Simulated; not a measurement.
**The cluster Be2O2: a spread of methods and bases**

Aim: run the cluster Be2O2 under a spread of inputs, and see what each costs and gives.

Method: the settings change from run to run; program: unnamed code, Gaussian basis.

### Step 1. The relaxed structure

An earlier B3LYP-D4 in a triple-zeta def2 set relaxation fixed the geometry.

4 atoms, charge 0, spin multiplicity 1.

Atoms are counted from 1 here; the program's logs count them from 0.

Bond lengths: Be1–O3 1.482 Å, Be1–O4 1.482 Å, Be2–O3 1.482 Å, Be2–O4 1.482 Å. Angles: O3–Be1–O4 108.4°, O3–Be2–O4 108.4°, Be1–O3–Be2 71.6°, Be1–O4–Be2 71.6°.

### Step 2. rPW86-PBE/def2-mTZVPP

Set apart from the defaults: a grid of angular degree 47, a point charge of 2.00 e beside it, D3(BJ) dispersion.

Contents of in.yaml:

```yaml
crystal:
  periodic: [false, false, false]
  atoms:
    - {symbol: Be, position_ang: [0.853616, 0.149580, -0.013558]}
    - {symbol: Be, position_ang: [-0.853599, -0.149566, 0.013910]}
    - {symbol: O, position_ang: [0.208015, -1.183420, 0.032289]}
    - {symbol: O, position_ang: [-0.208022, 1.183406, -0.032640]}
basis:
  gaussian: {orbitals: def2-mTZVPP, final_grid: {core_spheres: 20, valence_spheres: 16, degree: 47}, point_charges: [{charge: 2.00, position_ang: [3.509, 0.942, 0.247]}]}
hamiltonian: {xc: {name: rPW86-PBE}, dispersion: d3bj}
```

The run is started by

```
> dft run in.yaml --threads 4 --pin off --events-out ev --progress --plain --max-ram 3916MiB
```

Log:

```text
Functional definition: rPW86-PBE
  name "rPW86-PBE"
  cite "Murray, Lee & Langreth, J. Chem. Theory Comput. 5, 2754 (2009) doi:10.1021/ct900365q"
  cite "Perdew, Burke & Ernzerhof, Phys. Rev. Lett. 77, 3865 (1996) doi:10.1103/PhysRevLett.77.3865"
  parent pbe
  exchange = rpw86_x
  correlation = pbe_c
546 factors; their error is unknown
mean field evaluation 1: about -4894.1879 eV, gradient 9.8e1 eV
mean field evaluation 2: about -4710.0252 eV, gradient 2.4e2 eV
mean field evaluation 4: about -4897.2074 eV, gradient 7.0e1 eV
mean field evaluation 8: about -4907.8874 eV, gradient 3.3e1 eV
mean field evaluation 16: about -4912.1276 eV, gradient 1.5e1 eV
mean field evaluation 32: about -4912.1360 eV, gradient 7.0e0 eV
a density is far from that of the atoms, so the factors are made again for it
782 factors; integrals over basis functions are off by at most 4.0e-5 eV
mean field -4912.81789014 eV, -180.5427274350 hartree, gradient 1.0e-5 eV, S^2 0.000000; 0 other end points of the search recorded, 0 dependent functions left out
reference -4912.81803681 eV, -180.5427328250 hartree; 12, 12 occupied and 58, 58 virtual orbitals, 782 factors
Total energy: -4912.87456649 eV, -180.5448102524 hartree
```

Run time: 2 s. Hardware: 4 threads of Arm Neoverse V1, shared host.

### Step 3. PBE/6-31G

Set apart from the defaults: finite nuclei.

Contents of in.yaml:

```yaml
crystal:
  periodic: [false, false, false]
  atoms:
    - {symbol: Be, position_ang: [0.853616, 0.149580, -0.013558]}
    - {symbol: Be, position_ang: [-0.853599, -0.149566, 0.013910]}
    - {symbol: O, position_ang: [0.208015, -1.183420, 0.032289]}
    - {symbol: O, position_ang: [-0.208022, 1.183406, -0.032640]}
basis:
  gaussian: {orbitals: 6-31G, nuclear_model: gaussian}
hamiltonian: {xc: {name: PBE}}
output: {forces: true}
```

Same command.

Log, shortened:

```text
Functional definition: PBE
  name "PBE"
  cite "Perdew, Burke & Ernzerhof, Phys. Rev. Lett. 77, 3865 (1996) doi:10.1103/PhysRevLett.77.3865"
  parent pbe
[...]
438 factors; their error is unknown
[...]
mean field -4891.73071843 eV, -179.7677881680 hartree, gradient 8.7e-5 eV, S^2 0.000000; 0 other end points of the search recorded, 0 dependent functions left out
[...]
reference -4891.73074868 eV, -179.7677892799 hartree; 12, 12 occupied and 24, 24 virtual orbitals, 438 factors
Total energy: -4891.73074868 eV, -179.7677892799 hartree
Atom 0 at     0.853616     0.149580    -0.013558 Å, force     1.861760     0.328331    -0.031354 eV/Å
Atom 1 at    -0.853599    -0.149566     0.013910 Å, force    -1.862051    -0.328599     0.028689 eV/Å
Atom 2 at     0.208015    -1.183420     0.032289 Å, force     0.334871    -1.913196     0.053838 eV/Å
Atom 3 at    -0.208022     1.183406    -0.032640 Å, force    -0.334580     1.913464    -0.051173 eV/Å
Dipole moment:     0.000023     0.000022     0.000483 e Å
```

It took 0.25 s on 4 threads of Arm Neoverse V1, shared host.

Largest force 1.943 eV/Å, dipole 0.00 D.

### Step 4. r2SCANh/6-31G*

Options: finite nuclei, D3(BJ) dispersion.

Changes to in.yaml since step 3:

```diff
@@ -8,4 +8,4 @@
 basis:
-  gaussian: {orbitals: 6-31G, nuclear_model: gaussian}
-hamiltonian: {xc: {name: PBE}}
+  gaussian: {orbitals: "6-31G*", nuclear_model: gaussian}
+hamiltonian: {xc: {name: r2SCANh}, dispersion: d3bj}
 output: {forces: true}
```

The command is unchanged.

Log, shortened:

```text
Warning: the engine holds no damping parameters fitted to this dispersion correction and functional, so the run takes those fitted to r2scanh beside the three-body term, which d3bj leaves out (hamiltonian.dispersion, under Limitations)
Functional definition: r2SCANh
  name "r2SCANh"
  cite "Bursch, Neugebauer, Ehlert & Grimme, J. Chem. Phys. 156, 134105 (2022) doi:10.1063/5.0086040"
  cite "Furness, Kaplan, Ning, Perdew & Sun, J. Phys. Chem. Lett. 11, 8208 (2020) doi:10.1021/acs.jpclett.0c02405"
  cite "Furness, Kaplan, Ning, Perdew & Sun, J. Phys. Chem. Lett. 11, 9248 (2020) doi:10.1021/acs.jpclett.0c03077"
  parent r2scan
[...]
528 factors; their error is unknown
[...]
mean field -4896.51931027 eV, -179.9437656723 hartree, gradient 8.8e-6 eV, S^2 0.000000; 0 other end points of the search recorded, 0 dependent functions left out
[...]
reference -4896.51931943 eV, -179.9437660091 hartree; 12, 12 occupied and 48, 48 virtual orbitals, 528 factors
Total energy: -4896.53406582 eV, -179.9443079289 hartree
Atom 0 at     0.853616     0.149580    -0.013558 Å, force    -0.234900    -0.039377     0.001660 eV/Å
Atom 1 at    -0.853599    -0.149566     0.013910 Å, force     0.234575     0.039072    -0.005782 eV/Å
Atom 2 at     0.208015    -1.183420     0.032289 Å, force     0.020185    -0.121582     0.005416 eV/Å
Atom 3 at    -0.208022     1.183406    -0.032640 Å, force    -0.019860     0.121887    -0.001294 eV/Å
Dipole moment:     0.000022     0.000023     0.000509 e Å
```

It took 0.75 s on 4 threads of Arm Neoverse V1, shared host.

Largest force 0.238 eV/Å, dipole 0.00 D.

### Step 5. r2SCANh/x2c-TZVPPall

This run has multiplicity 3, restricted open-shell orbitals, a point charge of 1.00 e beside it, D4 dispersion.

Changes to in.yaml since step 4:

```diff
@@ -8,4 +8,4 @@
 basis:
-  gaussian: {orbitals: "6-31G*", nuclear_model: gaussian}
-hamiltonian: {xc: {name: r2SCANh}, dispersion: d3bj}
-output: {forces: true}
+  gaussian: {orbitals: x2c-TZVPPall, point_charges: [{charge: 1.00, position_ang: [4.851, 0.093, -0.686]}]}
+magnetization: {spin_polarized: false, initial_magnetization: 2}
+hamiltonian: {xc: {name: r2SCANh}, dispersion: d4}
```

The command is unchanged.

Log, shortened:

```text
Functional definition: r2SCANh
  name "r2SCANh"
  cite "Bursch, Neugebauer, Ehlert & Grimme, J. Chem. Phys. 156, 134105 (2022) doi:10.1063/5.0086040"
  cite "Furness, Kaplan, Ning, Perdew & Sun, J. Phys. Chem. Lett. 11, 8208 (2020) doi:10.1021/acs.jpclett.0c02405"
  cite "Furness, Kaplan, Ning, Perdew & Sun, J. Phys. Chem. Lett. 11, 9248 (2020) doi:10.1021/acs.jpclett.0c03077"
  parent r2scan
[...]
584 factors; their error is unknown
[...]
mean field -4898.56175887 eV, -180.0188242740 hartree, gradient 2.2e-5 eV, S^2 2.000000; 5 other end points of the search recorded, 0 dependent functions left out
reference -4898.56179001 eV, -180.0188254183 hartree; 13, 11 occupied and 87, 89 virtual orbitals, 584 factors
Total energy: -4898.57488208 eV, -180.0193065432 hartree
Relativity: scalar
```

Wall time 3 s (4 threads of Arm Neoverse V1, shared host).

### Step 6. The runs in one table

```tsv
level	charge	multiplicity	geometry	functions	energy (eV)	time
rPW86-PBE/def2-mTZVPP	0	1	relaxed, point charge	70	-4912.875	2 s
PBE/6-31G	0	1	relaxed	36	-4891.731	0.25 s
r2SCANh/6-31G*	0	1	relaxed	60	-4896.534	0.75 s
r2SCANh/x2c-TZVPPall	0	3	relaxed, point charge	100	-4898.575	3 s
```

### Step 7. What came out

| quantity | value |
| --- | --- |
| runs | 4 |
| quickest | PBE/6-31G, 0.25 s |
| slowest | r2SCANh/x2c-TZVPPall, 3 s |
| spread of total energies, same state and geometry | 4.8 eV |
| dipole, same state and geometry | 0.00 to 0.00 D |

**Reading.** r2SCANh/x2c-TZVPPall took 12 times as long as PBE/6-31G. The jobs differ in tasks and options as well as level. At the B3LYP-D4/def2-TZVP geometry and in the same state, the sound runs without point charges leave forces up to 1.94 eV/Å (PBE/6-31G).
